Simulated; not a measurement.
# Computed properties of Na

Na:
```
CELL_PARAMETERS angstrom
     -2.04028     2.04028     2.04028
      2.04028    -2.04028     2.04028
      2.04028     2.04028    -2.04028
ATOMIC_POSITIONS crystal
  Na 0.00000 0.00000 0.00000
```

Space group Im-3m (No. 229), bcc (W type); conventional cell a = b = c = 4.0806 Å, α = β = γ = 90.00°.

Method: PBE+D3(BJ) in a plane-wave PAW code. Geometry: relaxed at this level of theory. Other levels are named where they apply.

### Cell and energy

| Item | Result |
|---|---|
| Volume per atom | 33.97 Å³ |
| Density | 1.12 g/cm³ |

### Electronic structure

| Item | Value |
|---|---|
| Electronic character | metallic (no gap) |
| Density of states at the Fermi level | 0.45 states/eV per atom (mean over ±0.08 eV) |

Measured values beside these (the calculation is for a static lattice, so differences also hold thermal and zero-point effects unless the basis says static lattice):

```tsv
quantity	measured	PBE+D3(BJ)	basis and source
a (Å)	4.214	4.081	static lattice; 0 K; static lattice: zero-point anharmonic expansion removed; as given in Daniel Mejia-Rodriguez, S. B. Trickey, Physical review. B. (2018), arXiv:1807.09216
```

Symmetry was held in the PBE+D3(BJ) relaxation. The pairwise dispersion correction was not fitted to metals.

Potentials: the later of the program's two PAW sets.
